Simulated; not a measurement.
YAu (CsCl type, Pm-3m), r²SCAN in a plane-wave PAW code, all energies at zero smearing, with the estimated change up to a 700 eV cutoff added, with one set of potentials and settings (totals compare only within such a set). Cell of 2 atoms (1 Au, 1 Y): -17025.083 eV.

| element | reference phase | E (eV/atom) |
|---|---|---|
| Au | Fm-3m, 1 atoms in the cell | -13163.5078 |
| Y | P6_3/mmc, 2 atoms in the cell | -3859.7073 |

Formation energy per atom, worked out: (-17025.083 − 1×(-13163.5078) − 1×(-3859.7073))/2 = -0.934 eV/atom (-90 kJ per mol of atoms), at 0 K, without zero-point energy or fitted corrections.

Measured, for comparison: ΔH_f (eV/atom) -0.82 [room temperature; 298 K; as given in Amanda Wang, Ryan Kingsbury, Matthew McDermott et al., Scientific Reports (2021), doi:10.1038/s41598-021-94550-5] against -0.93. The calculation is for a static lattice.

The workflow started from an entry of the Crystallography Open Database (COD). Its standing as an ambient phase is unchecked. The cell was relaxed with r²SCAN under the symmetry of its start; whether a distortion lowers the energy is not shown. No spin polarisation was allowed. The references are the lowest solids computed at this level, not always the standard phases. Scalar-relativistic: spin–orbit coupling is off unless named, which matters more the heavier the elements.

Potentials: the later of the program's two PAW sets.
